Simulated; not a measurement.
# The silicon atom (triplet): density functionals in def2-QZVPP, part 2 of 2

Gaussian basis; def2-QZVPP, all electrons in the functionals, frozen cores in the correlation of double hybrids and RPA. The steps go on from the part before.

### Step 11. r2SCAN0 (unrestricted)

File in.yaml:

```yaml
crystal:
  periodic: [false, false, false]
  atoms:
    - {symbol: Si, position_ang: [0.000000, 0.000000, 0.000000]}
basis:
  gaussian: {orbitals: "def2-QZVPP.json"}
magnetization: {spin_polarized: true, initial_magnetization: 2}
hamiltonian: {xc: {name: r2SCAN0}}
```

On the command line:

```bash
dft run in.yaml --threads 1 --pin off --events-out ev --progress --plain --max-ram 2611MiB
```

What it wrote, shortened:

```text
Functional definition: r2SCAN0
  name "r2SCAN0"
  cite "Bursch, Neugebauer, Ehlert & Grimme, J. Chem. Phys. 156, 134105 (2022) doi:10.1063/5.0086040"
  cite "Furness, Kaplan, Ning, Perdew & Sun, J. Phys. Chem. Lett. 11, 8208 (2020) doi:10.1021/acs.jpclett.0c02405"
  cite "Furness, Kaplan, Ning, Perdew & Sun, J. Phys. Chem. Lett. 11, 9248 (2020) doi:10.1021/acs.jpclett.0c03077"
  parent r2scan
[...]
373 factors; their error is unknown
[...]
mean field -7873.58190145 eV, -289.3487979727 hartree, gradient 3.9e-5 eV, S^2 2.010492; 0 other end points of the search recorded, 0 dependent functions left out
reference -7873.58191191 eV, -289.3487983571 hartree; 8, 6 occupied and 62, 64 virtual orbitals, 373 factors
Total energy: -7873.58191191 eV, -289.3487983571 hartree
```

Run time: 1.7 s. Hardware: 1 thread of Intel Xeon, shared host.

From the report: ⟨S²⟩ of the determinant 2.010 (pure triplet: 2.00).

### Step 12. BHLYP (unrestricted)

Changes to in.yaml since step 11:

```diff
@@ -7,2 +7,2 @@
 magnetization: {spin_polarized: true, initial_magnetization: 2}
-hamiltonian: {xc: {name: r2SCAN0}}
+hamiltonian: {xc: {name: BHLYP}}
```

Same command.

What it wrote:

```text
Functional definition: BHLYP
  name "BHLYP"
  cite "Becke, J. Chem. Phys. 98, 1372 (1993) doi:10.1063/1.464304"
  cite "Becke, Phys. Rev. A 38, 3098 (1988) doi:10.1103/PhysRevA.38.3098"
  cite "Lee, Yang & Parr, Phys. Rev. B 37, 785 (1988) doi:10.1103/PhysRevB.37.785"
  parameter a = 0.5
  exchange = (1 - a)*b88_x + a*exact_x
  correlation = lyp_c
402 factors; their error is unknown
mean field evaluation 1: about -7874.4951 eV, gradient 3.1e0 eV
mean field evaluation 2: about -7874.5703 eV, gradient 9.8e-1 eV
mean field evaluation 4: about -7874.5770 eV, gradient 4.3e-2 eV
mean field evaluation 8: about -7874.5896 eV, gradient 8.7e-4 eV
mean field -7874.58962787 eV, -289.3858312357 hartree, gradient 1.3e-5 eV, S^2 2.006113; 0 other end points of the search recorded, 0 dependent functions left out
reference -7874.58972585 eV, -289.3858348363 hartree; 8, 6 occupied and 62, 64 virtual orbitals, 402 factors
Total energy: -7874.58972585 eV, -289.3858348363 hartree
```

It took 0.71 s on 1 thread of Intel Xeon, shared host.

From the report: ⟨S²⟩ of the determinant 2.006 (pure triplet: 2.00).

### Step 13. CAM-B3LYP (unrestricted)

Changes to in.yaml since step 12:

```diff
@@ -7,2 +7,2 @@
 magnetization: {spin_polarized: true, initial_magnetization: 2}
-hamiltonian: {xc: {name: BHLYP}}
+hamiltonian: {xc: {name: CAM-B3LYP}}
```

Same command.

What it wrote, shortened:

```text
Functional definition: CAM-B3LYP
  name "CAM-B3LYP"
  cite "Yanai, Tew & Handy, Chem. Phys. Lett. 393, 51 (2004) doi:10.1016/j.cplett.2004.06.011"
  cite "Iikura, Tsuneda, Yanai & Hirao, J. Chem. Phys. 115, 3540 (2001) doi:10.1063/1.1383587"
  cite "Becke, Phys. Rev. A 38, 3098 (1988) doi:10.1103/PhysRevA.38.3098"
  cite "Lee, Yang & Parr, Phys. Rev. B 37, 785 (1988) doi:10.1103/PhysRevB.37.785"
  cite "Vosko, Wilk & Nusair, Can. J. Phys. 58, 1200 (1980) doi:10.1139/p80-159"
[...]
  # Exact exchange under (alpha + beta erf(omega r))/r, Becke's under what is left of 1/r.
[...]
368 factors; their error is unknown
90 factors; integrals over basis functions are off by at most 7.9e-4 eV
[...]
mean field -7874.63027560 eV, -289.3873250123 hartree, gradient 8.4e-5 eV, S^2 2.004728; 0 other end points of the search recorded, 0 dependent functions left out
reference -7874.63034529 eV, -289.3873275732 hartree; 8, 6 occupied and 62, 64 virtual orbitals, 368 factors
Total energy: -7874.63034529 eV, -289.3873275732 hartree
```

It took 0.84 s on 1 thread of Intel Xeon, shared host.

From the report: ⟨S²⟩ of the determinant 2.005 (pure triplet: 2.00).

### Step 14. wB97X-V (unrestricted)

Changes to in.yaml since step 13:

```diff
@@ -7,2 +7,2 @@
 magnetization: {spin_polarized: true, initial_magnetization: 2}
-hamiltonian: {xc: {name: CAM-B3LYP}}
+hamiltonian: {xc: {name: wB97X-V}}
```

The command is unchanged.

What it wrote, shortened:

```text
Functional definition: wB97X-V
  name "wB97X-V"
  cite "Mardirossian & Head-Gordon, Phys. Chem. Chem. Phys. 16, 9904 (2014) doi:10.1039/C3CP54374A"
  cite "Becke, J. Chem. Phys. 107, 8554 (1997) doi:10.1063/1.475007"
  cite "Vydrov & Van Voorhis, J. Chem. Phys. 133, 244103 (2010) doi:10.1063/1.3521275"
[...]
      + integral(e_c_pw_opposite_spin*poly(b97_u_opposite, cos0, cos1)) + vv10(b, c)
353 factors; their error is unknown
66 factors; integrals over basis functions are off by at most 1.7e-4 eV
[...]
mean field -7872.97789433 eV, -289.3266011206 hartree, gradient 2.6e-5 eV, S^2 2.004401; 0 other end points of the search recorded, 0 dependent functions left out
reference -7872.97789599 eV, -289.3266011815 hartree; 8, 6 occupied and 62, 64 virtual orbitals, 353 factors
Total energy: -7872.97789599 eV, -289.3266011815 hartree
```

Wall time 1.7 s (1 thread of Intel Xeon, shared host).

From the report: ⟨S²⟩ of the determinant 2.004 (pure triplet: 2.00).

### Step 15. wB97M-V (unrestricted)

Changes to in.yaml since step 14:

```diff
@@ -7,2 +7,3 @@
 magnetization: {spin_polarized: true, initial_magnetization: 2}
-hamiltonian: {xc: {name: wB97X-V}}
+hamiltonian: {xc: {name: wB97M-V}}
+output: {orbitals: {seedname: orbitals}}
```

Launched as before.

What it wrote, shortened:

```text
Functional definition: wB97M-V
  name "wB97M-V"
  cite "Mardirossian & Head-Gordon, J. Chem. Phys. 144, 214110 (2016) doi:10.1063/1.4952647"
  cite "Becke, J. Chem. Phys. 107, 8554 (1997) doi:10.1063/1.475007"
  cite "Vydrov & Van Voorhis, J. Chem. Phys. 133, 244103 (2010) doi:10.1063/1.3521275"
  # Of w^i u^j: cxij and so on, Table III.
[...]
  gx(w, u) = 1 - cx + cx01*u + cx10*w
  gss(w, u) = css00 + css04*u^4 + css10*w + css20*w^2 + css43*w^4*u^3
  gos(w, u) = cos00 + cos10*w + (cos20 + cos21*u)*w^2 + (cos60 + cos61*u)*w^6
[...]
      + integral(e_c_pw_mod_opposite_spin*gos(b97_w_opposite, b97_u_opposite)) + vv10(b, c)
353 factors; their error is unknown
66 factors; integrals over basis functions are off by at most 1.7e-4 eV
[...]
mean field -7873.93381188 eV, -289.3617304426 hartree, gradient 2.9e-5 eV, S^2 2.001651; 0 other end points of the search recorded, 0 dependent functions left out
reference -7873.93383903 eV, -289.3617314401 hartree; 8, 6 occupied and 62, 64 virtual orbitals, 353 factors
Total energy: -7873.93383903 eV, -289.3617314401 hartree
```

Wall time 2.1 s (1 thread of Intel Xeon, shared host).

From the report: ⟨S²⟩ of the determinant 2.002 (pure triplet: 2.00).

### Step 16. HSE06 (unrestricted)

Changes to in.yaml since step 15:

```diff
@@ -7,3 +7,2 @@
 magnetization: {spin_polarized: true, initial_magnetization: 2}
-hamiltonian: {xc: {name: wB97M-V}}
-output: {orbitals: {seedname: orbitals}}
+hamiltonian: {xc: {name: HSE06}}
```

Same command.

What it wrote, shortened:

```text
Functional definition: HSE06
  name "HSE06"
  cite "Heyd, Scuseria & Ernzerhof, J. Chem. Phys. 118, 8207 (2003) doi:10.1063/1.1564060"
  cite "Krukau, Vydrov, Izmaylov & Scuseria, J. Chem. Phys. 125, 224106 (2006) doi:10.1063/1.2404663"
  cite "Heyd & Scuseria, J. Chem. Phys. 120, 7274 (2004) doi:10.1063/1.1668634"
  cite "Ernzerhof & Perdew, J. Chem. Phys. 109, 3313 (1998) doi:10.1063/1.476928"
  cite "Perdew, Burke & Ernzerhof, Phys. Rev. Lett. 77, 3865 (1996) doi:10.1103/PhysRevLett.77.3865"
  parent pbe
[...]
  # The whole range is PBE's own exchange, as in plane waves. The composition of these papers is wPBEh.
[...]
373 factors; their error is unknown
26 factors; integrals over basis functions are off by at most 6.3e-6 eV
[...]
mean field -7870.95227543 eV, -289.2521609990 hartree, gradient 5.0e-5 eV, S^2 2.005771; 2 other end points of the search recorded, 0 dependent functions left out
reference -7870.95230475 eV, -289.2521620764 hartree; 8, 6 occupied and 62, 64 virtual orbitals, 373 factors
Total energy: -7870.95230475 eV, -289.2521620764 hartree
```

Wall time 1.6 s (1 thread of Intel Xeon, shared host).

From the report: ⟨S²⟩ of the determinant 2.006 (pure triplet: 2.00).

### Step 17. B2PLYP (unrestricted)

Changes to in.yaml since step 16:

```diff
@@ -7,2 +7,3 @@
 magnetization: {spin_polarized: true, initial_magnetization: 2}
-hamiltonian: {xc: {name: HSE06}}
+hamiltonian: {xc: {name: B2PLYP}}
+correlation: {electrons: outside_noble_gas}
```

Launched as before.

What it wrote, shortened:

```text
Functional definition: B2PLYP
  name "B2PLYP"
  cite "Grimme, J. Chem. Phys. 124, 034108 (2006) doi:10.1063/1.2148954"
  cite "Becke, Phys. Rev. A 38, 3098 (1988) doi:10.1103/PhysRevA.38.3098"
  cite "Lee, Yang & Parr, Phys. Rev. B 37, 785 (1988) doi:10.1103/PhysRevB.37.785"
[...]
408 factors; integrals over basis functions are off by at most 1.2e-4 eV
[...]
mean field -7870.69057080 eV, -289.2425435311 hartree, gradient 3.0e-6 eV, S^2 2.007490; 0 other end points of the search recorded, 0 dependent functions left out
5 core orbitals not correlated: weight in the atoms' cores, before any rotation towards them, 1.000 or more for the frozen orbitals, at most 0.000 for the correlated occupied ones
reference -7870.69066275 eV, -289.2425469103 hartree; 3, 1 occupied and 62, 64 virtual orbitals, 408 factors
second order -2.09735679 eV of doubles, -0.00000000 eV of singles
Total energy: -7871.25694908 eV, -289.2633575493 hartree
```

It took 1 s on 1 thread of Intel Xeon, shared host.

From the report: ⟨S²⟩ of the determinant 2.007 (pure triplet: 2.00).

### Step 18. PBE-QIDH (unrestricted)

Changes to in.yaml since step 17:

```diff
@@ -7,3 +7,3 @@
 magnetization: {spin_polarized: true, initial_magnetization: 2}
-hamiltonian: {xc: {name: B2PLYP}}
+hamiltonian: {xc: {name: PBE-QIDH}}
 correlation: {electrons: outside_noble_gas}
```

Launched as before.

What it wrote, shortened:

```text
Functional definition: PBE-QIDH
  name "PBE-QIDH"
  cite "Brémond, Sancho-García, Pérez-Jiménez & Adamo, J. Chem. Phys. 141, 031101 (2014) doi:10.1063/1.4890314"
  cite "Perdew, Burke & Ernzerhof, Phys. Rev. Lett. 77, 3865 (1996) doi:10.1103/PhysRevLett.77.3865"
[...]
408 factors; integrals over basis functions are off by at most 1.2e-4 eV
[...]
mean field -7868.05728584 eV, -289.1457720938 hartree, gradient 7.7e-6 eV, S^2 2.010272; 0 other end points of the search recorded, 0 dependent functions left out
5 core orbitals not correlated: weight in the atoms' cores, before any rotation towards them, 1.000 or more for the frozen orbitals, at most 0.000 for the correlated occupied ones
reference -7868.05729501 eV, -289.1457724308 hartree; 3, 1 occupied and 62, 64 virtual orbitals, 408 factors
second order -1.91304786 eV of doubles, -0.00000000 eV of singles
Total energy: -7868.69497763 eV, -289.1692068349 hartree
```

It took 1.1 s on 1 thread of Intel Xeon, shared host.

From the report: ⟨S²⟩ of the determinant 2.010 (pure triplet: 2.00).

### Step 19. Side by side

| functional | energy (eV) | ⟨S²⟩ | time |
| --- | --- | --- | --- |
| SPW92 | -7842.7576 | 2.002 | 0.61 s |
| PBE | -7870.4415 | 2.004 | 1.2 s |
| BLYP | -7874.6777 | 2.003 | 0.91 s |
| revPBE | -7872.9476 | 2.005 | 1 s |
| r2SCAN | -7873.6397 | 2.010 | 5.5 s |
| B97M-V | -7872.2426 | 2.004 | 2.7 s |
| PBE0 | -7871.1294 | 2.006 | 0.83 s |
| B3LYP | -7875.0394 | 2.004 | 1.7 s |
| r2SCANh | -7873.6149 | 2.010 | 2.9 s |
| r2SCAN0 | -7873.5819 | 2.010 | 1.7 s |
| BHLYP | -7874.5897 | 2.006 | 0.71 s |
| CAM-B3LYP | -7874.6303 | 2.005 | 0.84 s |
| wB97X-V | -7872.9779 | 2.004 | 1.7 s |
| wB97M-V | -7873.9338 | 2.002 | 2.1 s |
| HSE06 | -7870.9523 | 2.006 | 1.6 s |
| B2PLYP | -7871.2569 | 2.007 | 1 s |
| PBE-QIDH | -7868.6950 | 2.010 | 1.1 s |

Orbital levels of the runs that wrote orbitals: PBE HOMO -4.60, LUMO -4.35 eV; PBE0 HOMO -5.62, LUMO -3.40 eV; wB97M-V HOMO -7.30, LUMO -1.37 eV.

### Step 20. Outcome

What follows sums up all 2 parts.

| quantity | value |
| --- | --- |
| spread of total energies | 32.3 eV |
| quickest, slowest | SPW92 0.61 s, r2SCAN 5.5 s |

In words: Total energies of different functionals can't be ranked; only differences within one functional count. These atomic energies are the zero for atomisation energies at the same level.
